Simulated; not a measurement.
**CH₃+ (singlet): inputs that go wrong at a displaced geometry (v1)**

3 inputs are run for CH₃+ (singlet) as typed; the log has to tell whether the result can be used and what must change.

Program: an electronic-structure code, Gaussian basis. Level of theory: the settings change from run to run. These are calculated values, not measurements.

15 further runs of the same task are left out: 7 that didn't finish, 8 set aside as unsound or not needed.

### 1 What is computed

The geometry is a PBE0/def2-TZVP stationary point (not a proven minimum) with its atoms shifted at random (size 0.040 Å).

4 atoms, charge 1, spin multiplicity 1.

Atoms are counted from 1 here; the program's logs count them from 0.

Bond lengths: C1–H2 1.092 Å, C1–H3 1.109 Å, C1–H4 1.138 Å. Angles: H2–C1–H3 117.5°, H2–C1–H4 121.1°, H3–C1–H4 121.2°.

### 2 Try 1

in.yaml

```yaml
crystal:
  periodic: [false, false, false]
  atoms:
    - {symbol: C, position_ang: [0.000627, -0.000495, 0.005959]}
    - {symbol: H, position_ang: [1.092946, -0.002740, -0.005427]}
    - {symbol: H, position_ang: [-0.510854, 0.982417, -0.050609]}
    - {symbol: H, position_ang: [-0.589559, -0.973783, -0.014969]}
basis:
  gaussian: {orbitals: "6-31G*"}
total_charge: 1
correlation: {method: fic_nevpt4_sd, electrons: valence, active_space: {window: {electrons: 4, orbitals: 2}, states: [{multiplicity: 1, weights: [1, 1, 1, 1]}]}}
```

On the command line:

```sh
$ dft run in.yaml --threads 1 --pin off --events-out ev --progress --plain --max-ram 2393MiB
```

Standard output:

```text
Functional definition: HF
  name "HF"
  cite "Fock, Z. Phys. 61, 126 (1930) doi:10.1007/BF01340294"
  parent pbe
  exchange = exact_x
  correlation = 0
394 factors; integrals over basis functions are off by at most 4.6e-8 eV
mean field evaluation 1: about -1067.0841 eV, gradient 1.2e1 eV
mean field evaluation 2: about -1067.0833 eV, gradient 1.2e1 eV
mean field evaluation 4: about -1067.4207 eV, gradient 5.7e-1 eV
mean field evaluation 8: about -1067.4217 eV, gradient 2.6e-5 eV
mean field -1067.42169053 eV, -39.2270236026 hartree, gradient 9.2e-7 eV, S^2 0.000000; 0 other end points of the search recorded, 0 dependent functions left out
reference -1067.42169053 eV, -39.2270236026 hartree; 4, 4 occupied and 17, 17 virtual orbitals, 394 factors
Error: 4 states are sought, and the space of determinants holds 1 states of this symmetry and spin
```

It took 0.12 s on 1 thread of Intel Xeon Platinum 8375C at 2.90GHz, shared host.

Diagnosis: The run stopped with an error. It says: «4 states are sought, and the space of determinants holds 1 states of this symmetry and spin». Cure: ask for fewer states or enlarge the space.

### 3 Try 2

in.yaml

```yaml
crystal:
  periodic: [false, false, false]
  atoms:
    - {symbol: C, position_ang: [0.000332, -0.000262, 0.003154]}
    - {symbol: H, position_ang: [0.578387, -0.001450, -0.002872]}
    - {symbol: H, position_ang: [-0.270344, 0.519895, -0.026782]}
    - {symbol: H, position_ang: [-0.311995, -0.515326, -0.007922]}
basis:
  gaussian: {orbitals: 6-31G}
total_charge: 1
magnetization: {spin_polarized: false}
hamiltonian: {pseudopotentials: {relativity: none}}
correlation: {method: ccsd_t, electrons: outside_noble_gas}
scf: {lower_state_search: full}
```

The command is unchanged.

Standard output, cut to the lines that bear on the results:

```text
Functional definition: HF
  name "HF"
  cite "Fock, Z. Phys. 61, 126 (1930) doi:10.1007/BF01340294"
  parent pbe
[...]
223 factors; integrals over basis functions are off by at most 1.3e-4 eV
[...]
mean field -1024.64224505 eV, -37.6549079780 hartree, gradient 3.7e-6 eV, S^2 0.000000; 1 other end points of the search recorded, 0 dependent functions left out
1 core orbitals not correlated: weight in the atoms' cores, before any rotation towards them, 1.000 or more for the frozen orbitals, at most 0.000 for the correlated occupied ones
reference -1024.64224505 eV, -37.6549079780 hartree; 3, 3 occupied and 11, 11 virtual orbitals, 223 factors
second order -1.01834809 eV of doubles, -0.00000000 eV of singles
cycle   1  -1.19799211 eV  change   -1.8e-1 eV  update   2.1e-2
[...]
cycle   7  -1.25117836 eV  change   -9.6e-7 eV  update   1.2e-6
perturbative correction -0.00905087 eV, -0.0003326133 hartree
Total energy: -1025.90247427 eV, -37.7012205478 hartree
```

Wall time 0.12 s (1 thread of Intel Xeon Platinum 8375C at 2.90GHz, shared host).

What is wrong: The run converged, which proves nothing about the input. The coordinates are scaled by the bohr-ångström factor. The shortest distance is 0.58 Å, against 1.09 Å in the geometry of step 1. Its energy belongs to another geometry. To mend it, restore the coordinates in ångström.

### 4 Try 3

in.yaml

```yaml
crystal:
  periodic: [false, false, false]
  atoms:
    - {symbol: C, position_ang: [0.000627, -0.000495, 0.005959]}
    - {symbol: H, position_ang: [1.092946, -0.002740, -0.005427]}
    - {symbol: H, position_ang: [-0.510854, 0.982417, -0.050609]}
    - {symbol: H, position_ang: [-0.589559, -0.973783, -0.014969]}
basis:
  gaussian: {orbitals: cc-pVTZ}
total_charge: 1
magnetization: {spin_polarized: false, initial_magnetization: 6}
correlation: {method: ccsd, electrons: valence, diis_vectors: 1}
scf: {lower_state_search: off}
output: {forces: true}
```

Launched as before.

Standard output, cut to the lines that bear on the results:

```text
Functional definition: HF
  name "HF"
  cite "Fock, Z. Phys. 61, 126 (1930) doi:10.1007/BF01340294"
  parent pbe
[...]
395 factors; integrals over basis functions are off by at most 1.4e-3 eV
[...]
mean field -1035.48706017 eV, -38.0534475828 hartree, gradient 3.0e-6 eV, S^2 12.000000; 0 other end points of the search recorded, 0 dependent functions left out
1 core orbitals not correlated: weight in the atoms' cores, before any rotation towards them, 1.000 or more for the frozen orbitals, at most 0.000 for the correlated occupied ones
reference -1035.48706017 eV, -38.0534475828 hartree; 6, 0 occupied and 65, 71 virtual orbitals, 395 factors
second order -1.05922465 eV of doubles, -0.00000007 eV of singles
cycle   1  -1.24953450 eV  change   -1.9e-1 eV  update   2.8e-2
[...]
cycle   2  -1.31693634 eV  change  -8.6e-10 eV  update   1.3e-7
[...]
Total energy: -1036.80399650 eV, -38.1018441005 hartree
Atom 0 at     0.000627    -0.000495     0.005959 Å, force    11.239428    -2.435527     1.354646 eV/Å
Atom 1 at     1.092946    -0.002740    -0.005427 Å, force    10.834416     0.292271     0.001399 eV/Å
Atom 2 at    -0.510854     0.982417    -0.050609 Å, force   -10.776335    16.833539    -1.006006 eV/Å
Atom 3 at    -0.589559    -0.973783    -0.014969 Å, force   -11.297509   -14.690284    -0.350039 eV/Å
Dipole moment:     0.555756    -0.057356     0.015817 e Å
Checks for a lower state left out: starts, cluster_reference, orbital_swaps, neighbouring_geometries, increment
```

Wall time 12 s (1 thread of Intel Xeon Platinum 8375C at 2.90GHz, shared host); peak memory 0.47 GiB.

What is wrong: The run converged, which proves nothing about the input. Far too many unpaired electrons are asked for. Its energy belongs to the state of multiplicity 7, not to the singlet that was meant. Cure: set initial_magnetization to that of the wanted state.

### 5 Summary

```tsv
try	level	ended	cause	time
1	NEVPT4(SD)(4,2)/6-31G*	stopped by an error	4 states are sought, and the space of determinants holds 1 states of this symmetry and spin	0.12 s
2	CCSD(T) on RHF/6-31G	converged	the coordinates are scaled by the bohr-ångström factor	0.12 s
3	CCSD on ROHF/cc-pVTZ	converged	far too many unpaired electrons are asked for	12 s
```

1 stopped by an error, 2 converged. The input that converges on a wrong geometry or spin is the dangerous one: no error points at it, so geometry and ⟨S²⟩ have to be checked.
